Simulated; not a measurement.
YN, first-principles data

YN (rock salt, Fm-3m), a = b = c = 4.906 Å, α = β = γ = 90.00°; the cell used has 2 atoms.

Space group Fm-3m (No. 225), rock salt; conventional cell a = b = c = 4.9060 Å, α = β = γ = 90.00°.

Method: PBE (plane waves, PAW). The cell and atoms are relaxed at this level. Other levels are named where they apply.

Cell and energy:

```yaml
volume_per_atom: 14.76 Å³
density: 5.79 g/cm³
Formation energy from the elements (no fitted shifts): -1.69 eV/atom
```

Electronic structure:

```yaml
band_gap: 0.21 eV (indirect)
valence_band_maximum: at Γ
conduction_band_minimum: at X (3 equivalent valleys)
smallest_direct_gap_on_the_standard_path: 0.61 eV
electron_effective_mass: 0.11, 0.11, 1.3 mₑ (principal values)
Electron effective mass with spin–orbit coupling: 0.11, 0.11, 1.3 mₑ (principal values)
Hole effective mass, band 1 of 3 at the edge: 1.0 along [100], 1.0 along [110], 0.49 along [111] (mₑ)
Hole effective mass, band 2 of 3 at the edge: 1.0 along [100], 0.39 along [110], 0.49 along [111] (mₑ)
Hole effective mass, band 3 of 3 at the edge: 0.17 along [100], 0.22 along [110], 0.25 along [111] (mₑ)
Hole effective mass with spin–orbit coupling, band 1 of 2 at the edge: 1.0 along [100], 0.60 along [110], 0.49 along [111] (mₑ)
Hole effective mass with spin–orbit coupling, band 2 of 2 at the edge: 0.23 along [100], 0.27 along [110], 0.30 along [111] (mₑ)
HSE06 gap on the PBE cell: 1.11 eV
Gap with spin–orbit coupling: 0.19 eV
Z2 indices of the occupied bands with spin–orbit coupling: 0;(000)
```

Mechanics:

```yaml
Bulk modulus (Birch–Murnaghan fit): 159 GPa
Pressure derivative B′: 4.2
Elastic constants (relaxed ions, GPa): C11 = 314, C12 = 82.2, C44 = 124
mechanical_stability: stable (all eigenvalues of C positive)
hill_bulk_and_shear_moduli: 159 and 121 GPa
Young's modulus: 289 GPa
Poisson's ratio: 0.20
debye_temperature_from_the_elastic_constants: 612 K
```

Dielectric response:

```yaml
Electronic dielectric constant ε∞ (DFPT): 12.7
Static dielectric constant ε0 (ions relaxed, cell fixed): 125
Born charges (a third of the trace): N -4.55, Y +4.55 e
```

Phonons:

```yaml
Highest zone-centre frequency (without LO–TO term): 160 cm⁻¹
zone_centre_stability: no imaginary mode at Γ
dynamical_stability_on_the_path: stable (no imaginary branch)
zero_point_energy: 52.7 meV/atom
Vibrational entropy at 300 K: 22.3 J/(K·mol of atoms)
```

Charges:

```yaml
bader_charges: N -1.89, Y +1.89 e
```

Measured values beside these (the calculation is for a static lattice, so differences also hold thermal and zero-point effects unless the basis says static lattice):

```tsv
quantity	measured	PBE	basis and source
a (Å)	4.877	4.906	temperature not stated; as given in G. Soto, M.G. Moreno-Armenta, A. Reyes-Serrato, Computational Materials Science (2007), arXiv:cond-mat/0703568
ΔH_f (eV/atom)	-1.55	-1.69	room temperature; 298 K; as given in Rico Friedrich, Stefano Curtarolo, The Journal of Chemical Physics (2024), arXiv:2310.18187
```

The PBE relaxation kept the symmetry of its start. No spin polarisation was allowed. The references are the lowest solids computed at this level, not always the standard phases (solids in place of the gases). Spin–orbit coupling is left out wherever it is not named.

Potentials: the later of the program's two PAW sets.
